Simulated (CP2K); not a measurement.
# CH2Cl2 (dichloromethane): PBE/aug-cc-pVDZ

What is the energy change on altering one bond length of CH2Cl2 (dichloromethane) at PBE/aug-cc-pVDZ? 

Program for the calculation: CP2K 2026.2.

2 further runs of the same task are left out: 1 that didn't finish, 1 set aside as unsound or not needed.

**Experimental background.**

From NIST CCCBDB, for the gas: dipole moment 1.6 D.

How close the calculation comes is told below.

**1. The structure to begin with**

The species is CH2Cl2 (5 atoms), meant as a singlet with charge 0. As SMILES, `ClCCl`. Geometry: relaxed at PBE0-D4/def2-TZVP.

Bond lengths: Cl1–C2 1.762 Å, C2–Cl3 1.762 Å, C2–H4 1.086 Å, C2–H5 1.086 Å. Angles: Cl1–C2–Cl3 112.9°, Cl1–C2–H4 108.1°, Cl1–C2–H5 108.1°, Cl3–C2–H4 108.1°, Cl3–C2–H5 108.1°, H4–C2–H5 111.4°.

**2. A single-point energy at PBE/aug-cc-pVDZ**

The input, mol.inp:

```
&FORCE_EVAL
   METHOD QUICKSTEP
   &DFT
      BASIS_SET_FILE_NAME ./aug_cc_pvdz.basis
      POTENTIAL_FILE_NAME POTENTIAL
      &QS
         METHOD GAPW
         EPS_DEFAULT 1.0E-10
      &END
      ! real-space grids
      &MGRID
         CUTOFF 280
         REL_CUTOFF 50
         NGRIDS 4
      &END
      ! isolated system
      &POISSON
         PERIODIC NONE
         POISSON_SOLVER MULTIPOLE
      &END
      ! self-consistent field
      &SCF
         SCF_GUESS ATOMIC
         EPS_SCF 1.0E-06
         MAX_SCF 30
         &OT
            MINIMIZER DIIS
            PRECONDITIONER FULL_ALL
         &END
         &OUTER_SCF
            EPS_SCF 1.0E-06
            MAX_SCF 8
         &END
      &END
      ! exchange and correlation
      &XC
         &XC_FUNCTIONAL
            &GGA_X_PBE
            &END
            &GGA_C_PBE
            &END
         &END
      &END
      ! extra output
      &PRINT
         &MOMENTS
            PERIODIC F
            REFERENCE COM
            MAX_MOMENT 1
         &END
         &MO_CUBES
            NLUMO 1
            NHOMO -1
            WRITE_CUBE F
         &END
         &LOWDIN ON
         &END
         &HIRSHFELD OFF
         &END
      &END
   &END
   &SUBSYS
      &CELL
         ABC 10.8 10.9 10.6
         PERIODIC NONE
      &END
      &COORD
         Cl     6.480580     4.957455     5.537435
         C      4.748740     5.213455     5.334965
         Cl     4.375610     6.580575     4.287315
         H      4.324820     4.319425     4.887985
         H      4.319420     5.409725     6.312685
      &END
      &KIND Cl
         BASIS_SET aug-cc-pVDZ
         POTENTIAL ALL
         LEBEDEV_GRID 194
         RADIAL_GRID 100
      &END
      &KIND C
         BASIS_SET aug-cc-pVDZ
         POTENTIAL ALL
         LEBEDEV_GRID 194
         RADIAL_GRID 100
      &END
      &KIND H
         BASIS_SET aug-cc-pVDZ
         POTENTIAL ALL
         LEBEDEV_GRID 194
         RADIAL_GRID 100
      &END
   &END
&END

&GLOBAL
   PROJECT mol
   RUN_TYPE ENERGY
   PRINT_LEVEL MEDIUM
&END
```

Launch:

```sh
$ OMP_NUM_THREADS=1 cp2k.psmp mol.inp > mol.out
```

Standard output:

```text
CP2K| version string:                                       CP2K version 2026.2
[...]
 GLOBAL| Method name                                                        CP2K
[...]
 GLOBAL| Run type                                                         ENERGY
[...]
 DFT| Spin restricted Kohn-Sham (RKS) calculation                            RKS
 DFT| Multiplicity                                                             1
[...]
 DFT| Charge                                                                   0
[...]
 FUNCTIONAL| GGA_X_PBE:
[...]
 FUNCTIONAL| GGA_C_PBE:
[...]
 QS| Method:                                                                GAPW
[...]
 QS| Density cutoff [a.u.]:                                                140.0
[...]
 QS| Relative density cutoff [a.u.]:                                        25.0
[...]
                             - Atoms:                                          5
[...]
                             - Spherical basis functions:                     95
[...]
 Number of electrons:                                                         42
[...]
     1 OT DIIS     0.15E+00    1.1     0.30270913      -935.7474560792 -9.36E+02
[...]
    17 OT DIIS     0.15E+00    1.1     0.00000045      -959.2904830177 -4.06E-10
  *** SCF run converged in    17 steps ***
[...]
  Overlap energy of the core charge distribution:               0.00000199806158
  Self energy of the core charge distribution:               -429.61854733020857
  Core Hamiltonian energy:                                   -537.54217482099887
  Hartree energy:                                             105.73089365839334
  Exchange-correlation energy:                                -10.04387743732201
[...]
                     Mulliken Population Analysis
 #  Atom  Element  Kind  Atomic population                           Net charge
       1     Cl       1         16.998104                              0.001896
       2     C        2          6.030675                             -0.030675
       3     Cl       1         16.998754                              0.001246
       4     H        3          0.986223                              0.013777
       5     H        3          0.986244                              0.013756
 # Total charge                             42.000000                  0.000000
[...]
  Dipole moment [Debye]
    X= -0.1130192E+01 Y= -0.9281747E+00 Z=  0.7087082E+00  Total=      1.6251492
[...]
 WARNING : did not converge in ot_eigensolver
 number of iterations          299  exceeded maximum
 current gradient / target gradient   1.0961576539232175E-004  /    1.0000000000000001E-005
[...]
 HOMO - LUMO gap [eV] :    6.017204
 ENERGY| Total FORCE_EVAL ( QS ) energy [hartree]           -959.290483017706606
[...]
```

It took 54 s on 1 thread of Arm Neoverse V2, shared host; peak memory 0.71 GiB.

**3. The distorted shape, same level**

The input, run.inp:

```
&GLOBAL
   PROJECT_NAME run
   RUN_TYPE ENERGY
   PRINT_LEVEL MEDIUM
&END GLOBAL
&FORCE_EVAL
   METHOD Quickstep
   &DFT
      BASIS_SET_FILE_NAME ./aug_cc_pvdz.basis
      POTENTIAL_FILE_NAME POTENTIAL
      CHARGE 0
      MULTIPLICITY 1
      &QS
         METHOD GAPW
         EPS_DEFAULT 1.0E-10
      &END QS
      # real-space grids
      &MGRID
         CUTOFF 280
         REL_CUTOFF 50
         NGRIDS 4
      &END MGRID
      # cluster boundary conditions
      &POISSON
         PERIODIC NONE
         POISSON_SOLVER MULTIPOLE
      &END POISSON
      # self-consistent field
      &SCF
         SCF_GUESS ATOMIC
         EPS_SCF 1.0E-06
         MAX_SCF 30
         &OT ON
            MINIMIZER DIIS
            PRECONDITIONER FULL_ALL
         &END OT
         &OUTER_SCF
            EPS_SCF 1.0E-06
            MAX_SCF 10
         &END OUTER_SCF
      &END SCF
      # functional
      &XC
         &XC_FUNCTIONAL
            &GGA_X_PBE
            &END GGA_X_PBE
            &GGA_C_PBE
            &END GGA_C_PBE
         &END XC_FUNCTIONAL
      &END XC
      &PRINT
         &MOMENTS
            PERIODIC F
            REFERENCE COM
            MAX_MOMENT 1
         &END MOMENTS
         &MO_CUBES
            NLUMO 3
            NHOMO -1
            WRITE_CUBE F
         &END MO_CUBES
         &LOWDIN ON
         &END LOWDIN
         &HIRSHFELD OFF
         &END HIRSHFELD
      &END PRINT
   &END DFT
   &SUBSYS
      # box in angstrom
      &CELL
         ABC [angstrom] 10.9 11.5 11.1
         PERIODIC NONE
      &END CELL
      &COORD
         UNIT bohr
         Cl     3.4342276    -1.9317385     1.4913454
         C      0.1615243    -1.4479686     1.1087326
         Cl    -0.8961459     2.4272587    -1.8609267
         H     -0.6395684    -3.1374405     0.2640628
         H     -0.6497729    -1.0770721     2.9563556
      &END COORD
      &TOPOLOGY
         &CENTER_COORDINATES
         &END CENTER_COORDINATES
      &END TOPOLOGY
      &KIND Cl
         BASIS_SET aug-cc-pVDZ
         POTENTIAL ALL
         LEBEDEV_GRID 194
         RADIAL_GRID 100
      &END KIND
      &KIND C
         BASIS_SET aug-cc-pVDZ
         POTENTIAL ALL
         LEBEDEV_GRID 194
         RADIAL_GRID 100
      &END KIND
      &KIND H
         BASIS_SET aug-cc-pVDZ
         POTENTIAL ALL
         LEBEDEV_GRID 194
         RADIAL_GRID 100
      &END KIND
   &END SUBSYS
&END FORCE_EVAL
```

Launch:

```sh
$ OMP_NUM_THREADS=1 cp2k.psmp -i run.inp -o run.out
```

Standard output:

```text
CP2K| version string:                                       CP2K version 2026.2
[...]
 GLOBAL| Method name                                                        CP2K
[...]
 GLOBAL| Run type                                                         ENERGY
[...]
 DFT| Spin restricted Kohn-Sham (RKS) calculation                            RKS
 DFT| Multiplicity                                                             1
[...]
 DFT| Charge                                                                   0
[...]
 FUNCTIONAL| GGA_X_PBE:
[...]
 FUNCTIONAL| GGA_C_PBE:
[...]
 QS| Method:                                                                GAPW
[...]
 QS| Density cutoff [a.u.]:                                                140.0
[...]
 QS| Relative density cutoff [a.u.]:                                        25.0
[...]
                             - Atoms:                                          5
[...]
                             - Spherical basis functions:                     95
[...]
 Number of electrons:                                                         42
[...]
     1 OT DIIS     0.15E+00    1.2     0.28759942      -939.0179679038 -9.39E+02
[...]
    22 OT DIIS     0.15E+00    1.2     0.00000084      -959.2159885553 -1.11E-09
  *** SCF run converged in    22 steps ***
[...]
  Overlap energy of the core charge distribution:               0.00000197923025
  Self energy of the core charge distribution:               -429.61854733020857
  Core Hamiltonian energy:                                   -537.90687288053437
  Hartree energy:                                             106.00207807479374
  Exchange-correlation energy:                                 -9.87432641793008
[...]
                     Mulliken Population Analysis
 #  Atom  Element  Kind  Atomic population                           Net charge
       1     Cl       1         16.927617                              0.072383
       2     C        2          5.749965                              0.250035
       3     Cl       1         17.250327                             -0.250327
       4     H        3          1.036008                             -0.036008
       5     H        3          1.036082                             -0.036082
 # Total charge                             42.000000                 -0.000000
[...]
  Dipole moment [Debye]
    X=  0.4787606E+00 Y= -0.3187346E+01 Z=  0.2444780E+01  Total=      4.0454090
[...]
 WARNING : did not converge in ot_eigensolver
 number of iterations          299  exceeded maximum
 current gradient / target gradient   8.8752029653300750E-005  /    1.0000000000000001E-005
[...]
 HOMO - LUMO gap [eV] :    1.473782
 ENERGY| Total FORCE_EVAL ( QS ) energy [hartree]           -959.215988555255308
[...]
```

Wall time 65 s (1 thread of Arm Neoverse V2, shared host); peak memory 0.78 GiB.

**4. Results**

At PBE/aug-cc-pVDZ:

| quantity | value |
| --- | --- |
| first shape: total energy | -959.29048 Eh |
| first shape: dipole moment | 1.63 D |
| first shape: HOMO energy | -7.31 eV |
| first shape: LUMO energy | -1.29 eV |
| first shape: HOMO–LUMO gap | 6.02 eV |
| distorted shape: total energy | -959.21599 Eh |
| distorted shape: dipole moment | 4.05 D |
| distorted shape: HOMO energy | -6.82 eV |
| distorted shape: LUMO energy | -5.34 eV |
| distorted shape: HOMO–LUMO gap | 1.47 eV |
| energy change with the C2–Cl3 bond stretched from 1.762 to 2.643 Å | 2.027 eV |

One bond (distorted shape) is far stretched, which a spin-restricted single reference describes badly; a broken-symmetry solution may lie lower. With the C2–Cl3 bond stretched from 1.762 to 2.643 Å the energy rises by 2.03 eV (196 kJ/mol). The first shape isn't relaxed at this level, so the change isn't measured from a minimum. A restricted reference can't describe the breaking bond well at this length. Experiment gives 1.60 D for the dipole moment (NIST CCCBDB), so the computed value is 0.03 D (1.6 %) too high.
